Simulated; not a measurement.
**B₃+ (triplet): correlated methods under varied settings**

Aim: run B₃+ (triplet) at one geometry under a spread of methods and options, and see what each costs and gives.

Method: the settings change from run to run; program: unnamed code, Gaussian basis.

19 further runs of the same task are left out: 9 that didn't finish, 10 set aside as unsound or not needed. Runs told in other sessions of the task aren't counted.

## 1. What is computed

The geometry is a PBE0/def2-TZVP stationary point (not a proven minimum) of the parent state, kept for this charge and spin.

3 atoms, charge 1, spin multiplicity 3.

Atoms are counted from 1 here; the program's logs count them from 0.

Bond lengths: B1–B2 1.522 Å, B2–B3 1.522 Å. Angles: B1–B2–B3 180.0°.

## 2. NEVPT2(2,9)/cc-pVDZ

in.yaml

```yaml
crystal:
  periodic: [false, false, false]
  atoms:
    - {symbol: B, position_ang: [0.000000, 0.000000, 1.521500]}
    - {symbol: B, position_ang: [0.000000, 0.000000, 0.000000]}
    - {symbol: B, position_ang: [0.000000, 0.000000, -1.521500]}
basis:
  gaussian: {orbitals: cc-pVDZ}
total_charge: 1
magnetization: {spin_polarized: false, initial_magnetization: 2}
correlation: {method: sc_nevpt2, electrons: outside_noble_gas, active_space: {window: {electrons: 2, orbitals: 9}}}
accuracy: high
```

The run is started by

```bash
$ dft run in.yaml --threads 1 --pin off --events-out ev --progress --plain --max-ram 2393MiB
```

Standard output:

```text
Functional definition: HF
  name "HF"
  cite "Fock, Z. Phys. 61, 126 (1930) doi:10.1007/BF01340294"
  parent pbe
  exchange = exact_x
  correlation = 0
817 factors; integrals over basis functions are off by at most 1.8e-9 eV
mean field evaluation 1: about -1995.1262 eV, gradient 1.1e1 eV
mean field evaluation 2: about -1995.1293 eV, gradient 1.1e1 eV
mean field evaluation 4: about -1995.7119 eV, gradient 1.9e0 eV
mean field evaluation 8: about -1995.7378 eV, gradient 1.1e-4 eV
mean field evaluation 16: about -1995.7378 eV, gradient 1.3e-6 eV
mean field evaluation 32: about -1996.7166 eV, gradient 2.3e0 eV
mean field evaluation 64: about -1998.7962 eV, gradient 3.8e-2 eV
mean field evaluation 96: about -1995.5891 eV, gradient 1.7e-8 eV
mean field evaluation 128: about -1997.4277 eV, gradient 2.6e0 eV
mean field evaluation 160: about -1995.7378 eV, gradient 3.2e-4 eV
mean field -1998.79625438 eV, -73.4544075156 hartree, gradient 3.0e-8 eV, S^2 2.000000; 12 other end points of the search recorded, 0 dependent functions left out
reference -1998.79625438 eV, -73.4544075156 hartree; 8, 6 occupied and 34, 36 virtual orbitals, 817 factors
state -1998.79930390 eV, -73.4545195836 hartree
state -1998.79930390 eV, -73.4545195836 hartree; corrected -2002.29528310 eV, -73.5829944495 hartree
state -1997.65058899 eV, -73.4123050893 hartree
state -1997.65058899 eV, -73.4123050893 hartree; corrected -2001.10422189 eV, -73.5392237572 hartree
state -1998.79930390 eV, -73.4545195836 hartree; corrected -2002.29528310 eV, -73.5829944495 hartree
WARN: 7 active orbitals are nearly empty or full. The corrections depend on them more than the energy does, and are more stable in an active space without them
Total energy: -2002.29528310 eV, -73.5829944495 hartree
```

Wall time 20 s (1 thread of Arm Neoverse V1, shared host).

From the report: 14 determinants; active occupations 1.00, 1.00, 0.00, 0.00, 0.00, 0.00, 0.00, 0.00, 0.00. 

## 3. MP2 on UHF/STO-3G

in.yaml

```yaml
crystal:
  periodic: [false, false, false]
  atoms:
    - {symbol: B, position_ang: [0.000000, 0.000000, 1.521500]}
    - {symbol: B, position_ang: [0.000000, 0.000000, 0.000000]}
    - {symbol: B, position_ang: [0.000000, 0.000000, -1.521500]}
basis:
  gaussian: {orbitals: STO-3G}
total_charge: 1
magnetization: {spin_polarized: true, initial_magnetization: 2}
correlation: {method: mp2, electrons: outside_noble_gas}
scf: {lower_state_search: off}
output: {forces: true}
```

Launched as before.

Standard output, cut to the lines that bear on the results:

```text
Functional definition: HF
  name "HF"
  cite "Fock, Z. Phys. 61, 126 (1930) doi:10.1007/BF01340294"
  parent pbe
[...]
190 factors; integrals over basis functions are off by at most 2.3e-4 eV
[...]
mean field -1974.87633555 eV, -72.5753667121 hartree, gradient 5.2e-6 eV, S^2 3.002365; 0 other end points of the search recorded, 0 dependent functions left out
3 core orbitals not correlated: weight in the atoms' cores, before any rotation towards them, 1.000 or more for the frozen orbitals, at most 0.000 for the correlated occupied ones
reference -1974.87633555 eV, -72.5753667121 hartree; 5, 3 occupied and 7, 9 virtual orbitals, 190 factors
second order -1.62326405 eV of doubles, -0.00000000 eV of singles
[...]
WARN: the results are in doubt because the forces break the atoms' symmetry
Total energy: -1976.49959960 eV, -72.6350205656 hartree
Atom 0 at     0.000000     0.000000     1.521500 Å, force    -0.000000     0.000000     2.101120 eV/Å
Atom 1 at     0.000000     0.000000     0.000000 Å, force     0.000000    -0.000000    -1.337567 eV/Å
Atom 2 at     0.000000     0.000000    -1.521500 Å, force     0.000000    -0.000000    -0.763553 eV/Å
Dipole moment:    -0.000000    -0.000000     0.201219 e Å
In doubt: the forces break the atoms' symmetry
Checks for a lower state left out: starts, cluster_reference, orbital_swaps, neighbouring_geometries, increment
```

Wall time 0.12 s (1 thread of Arm Neoverse V1, shared host).

From the report: ⟨S²⟩ of the determinant 3.002 (pure triplet: 2.00). The determinant of MP2 (⟨S²⟩ 3.00) is far from a pure spin state, so its energy mixes those of several spin states; that is harmless only where they are near-degenerate. Mind the lines of doubt at the end of the log.

## 4. CISD/cc-pVDZ

in.yaml

```yaml
crystal:
  periodic: [false, false, false]
  atoms:
    - {symbol: B, position_ang: [0.000000, 0.000000, 1.521500]}
    - {symbol: B, position_ang: [0.000000, 0.000000, 0.000000]}
    - {symbol: B, position_ang: [0.000000, 0.000000, -1.521500]}
basis:
  gaussian: {orbitals: cc-pVDZ}
total_charge: 1
magnetization: {spin_polarized: false, initial_magnetization: 2}
correlation: {active_space: {ras: {orbitals: [6, 2, 34], electrons: 14, max_holes: 2, max_particles: 2}, fixed_orbitals: true}}
```

The command is unchanged.

Standard output:

```text
Functional definition: HF
  name "HF"
  cite "Fock, Z. Phys. 61, 126 (1930) doi:10.1007/BF01340294"
  parent pbe
  exchange = exact_x
  correlation = 0
399 factors; integrals over basis functions are off by at most 1.2e-3 eV
mean field evaluation 1: about -1995.1262 eV, gradient 1.1e1 eV
mean field evaluation 2: about -1995.1293 eV, gradient 1.1e1 eV
mean field evaluation 4: about -1995.7119 eV, gradient 1.9e0 eV
mean field evaluation 8: about -1995.7378 eV, gradient 1.1e-4 eV
mean field evaluation 16: about -1995.9837 eV, gradient 1.6e0 eV
mean field evaluation 32: about -1995.8087 eV, gradient 3.7e-1 eV
mean field evaluation 64: about -1996.3207 eV, gradient 6.2e-1 eV
mean field evaluation 96: about -1996.0556 eV, gradient 2.3e0 eV
mean field evaluation 128: about -1996.3211 eV, gradient 6.0e-1 eV
mean field -1998.79624788 eV, -73.4544072769 hartree, gradient 2.2e-6 eV, S^2 2.000000; 12 other end points of the search recorded, 0 dependent functions left out
reference -1998.79624788 eV, -73.4544072769 hartree; 8, 6 occupied and 34, 36 virtual orbitals, 399 factors
state -2003.08945258 eV, -73.6121796394 hartree
Total energy: -2003.08945258 eV, -73.6121796394 hartree
```

Wall time 8.5 s (1 thread of Arm Neoverse V1, shared host).

From the report: 50,990 determinants.

## 5. CASSCF(2,6)/cc-pVDZ

in.yaml: that of step 4 with these lines changed.

```diff
@@ -10,2 +10,3 @@
 magnetization: {spin_polarized: false, initial_magnetization: 2}
-correlation: {active_space: {ras: {orbitals: [6, 2, 34], electrons: 14, max_holes: 2, max_particles: 2}, fixed_orbitals: true}}
+correlation: {active_space: {window: {electrons: 2, orbitals: 6}}}
+accuracy: high
```

Launched as before.

Standard output, cut to the lines that bear on the results:

```text
Functional definition: HF
  name "HF"
  cite "Fock, Z. Phys. 61, 126 (1930) doi:10.1007/BF01340294"
  parent pbe
[...]
817 factors; integrals over basis functions are off by at most 1.8e-9 eV
[...]
mean field -1998.79625438 eV, -73.4544075156 hartree, gradient 3.0e-8 eV, S^2 2.000000; 12 other end points of the search recorded, 0 dependent functions left out
reference -1998.79625438 eV, -73.4544075156 hartree; 8, 6 occupied and 34, 36 virtual orbitals, 817 factors
state -1998.79882055 eV, -73.4545018206 hartree
Total energy: -1998.79882055 eV, -73.4545018206 hartree
```

Run time: 42 s. Hardware: 1 thread of Arm Neoverse V1, shared host.

From the report: 36 determinants; active occupations 1.00, 1.00, 0.00, 0.00, 0.00, 0.00.

## 6. The runs in one table

 † marks a result that the program doubts.

| level | correlated | functions | energy (eV) | time |
| --- | --- | --- | --- | --- |
| NEVPT2(2,9)/cc-pVDZ † | outside noble gas | 42 | -2002.2953 | 20 s |
| MP2 on UHF/STO-3G † | outside noble gas | 15 | -1976.4996 | 0.12 s |
| CISD/cc-pVDZ | all | 42 | -2003.0895 | 8.5 s |
| CASSCF(2,6)/cc-pVDZ |  | 42 | -1998.7988 | 42 s |

## 7. What came out

```
quantity                        value
    runs                            4
quickest  MP2 on UHF/STO-3G †, 0.12 s
 slowest    CASSCF(2,6)/cc-pVDZ, 42 s
```

What this shows: Total energies in different bases, with other cores or another treatment of relativity can't be set against each other. CASSCF(2,6)/cc-pVDZ took 346 times as long as MP2 on UHF/STO-3G †; the jobs differ in more than the method.
